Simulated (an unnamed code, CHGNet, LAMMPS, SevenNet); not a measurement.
## How well does each level of theory give the elastic constant C13 of hcp Ti?

Reference value: 68 GPa (measured, 4 K, no zero-point or thermal correction; as tabulated in Ferrari et al. (2019), arXiv:1905.01197).

```tsv
level (code)	value (GPa)	cell (Å³/atom)
Lennard-Jones jacobson2022 (LAMMPS)	164	17.78
CHGNet-r²SCAN (CHGNet)	121	17.38
SevenNet-0 (SevenNet)	91.1	17.41
SevenNet-l3i5 (SevenNet)	108	17.37
LDA (unnamed code)	92.1	16.10
PBE (unnamed code)	___	17.39
PBEsol (unnamed code)	___	16.73
r²SCAN (unnamed code)	77.4	17.31
HSE06 (unnamed code)	___	17.19
```

Q: Complete the blanks.

A: 
- PBE (unnamed code), value (GPa): 75.3
- PBEsol (unnamed code), value (GPa): 82.7
- HSE06 (unnamed code), value (GPa): 74.0

Differences against the reference: Lennard-Jones jacobson2022 +141 %, CHGNet-r²SCAN +78 %, SevenNet-0 +34 %, SevenNet-l3i5 +59 %, LDA +35 %, PBE +10.7 %, PBEsol +22 %, r²SCAN +13.8 %, HSE06 +8.8 %.

Leaving aside Lennard-Jones jacobson2022, a simple pair potential: Of these levels HSE06 (+8.8 %) and PBE (+10.7 %) come nearest, too close together to be ranked, since HSE06 was run on a coarser k mesh (12×12×8 against 24×24×14). CHGNet-r²SCAN (+78 %) misses by most. All 8 levels lie above the reference.

The measured value isn't corrected to a static lattice, so vibrations enter the comparison.  HSE06: hybrids on metals are sensitive to the k mesh. Each level is taken at its own relaxed cell. Cutoffs and k meshes differ between the levels. The unnamed code's density-functional and Hartree–Fock values are scalar-relativistic unless marked +SOC, with PAW data made under PBE.

The Lennard-Jones potential is fitted to the metal's lattice constant and cohesive energy, not to its elastic constants: what lay outside the fit can be far off. Machine-learned potentials (CHGNet-r²SCAN, SevenNet-0, SevenNet-l3i5) are trained on DFT data, which may include these solids.

Differences are worked out from the printed values.
